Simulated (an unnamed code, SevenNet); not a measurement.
For 1T (CdI2-type) ZrS2, the machine-learned potential SevenNet-l3i5 (trained on PBE and PBE+U data) gives:

| Item | Value |
|---|---|
| lattice constant a | 3.693 Å |
| lattice parameter c | 6.583 Å |
| elastic constant C11 | 101 GPa |
| elastic constant C44 | 1.20 GPa |
| Voigt–Reuss–Hill shear modulus | 11.0 GPa |

Q: What does r²SCAN+rVV10 in the unnamed code (PAW) give for the same quantities?

A: 
- lattice constant a: 3.674 Å (decreases by 0.5 %)
- lattice parameter c: 5.859 Å (decreases by 11 %)
- elastic constant C11: 143 GPa (increases by 42 %)
- elastic constant C44: 9.93 GPa (grows by 730 %)
- Voigt–Reuss–Hill shear modulus: 25.7 GPa (rises by 130 %)

For comparison: lattice constant a 3.662 Å (measured, temperature not stated, not corrected to a static lattice; as tabulated in Björkman (2014), arXiv:1406.2436); lattice parameter c 5.805 Å (measured, temperature not stated, zero-point anharmonic expansion removed (computed with revB86b-DF2); no thermal correction; as tabulated in Björkman (2014), arXiv:1406.2436).

Changes are worked out from the printed values.

Unless a cell is named, each level is at its own relaxed cell (SevenNet-l3i5 25.92, r²SCAN+rVV10 22.83 Å³/atom).

The unnamed code's density-functional and Hartree–Fock values are scalar-relativistic unless marked +SOC, with PAW data made under PBE.

The unnamed code is an electronic-structure program.
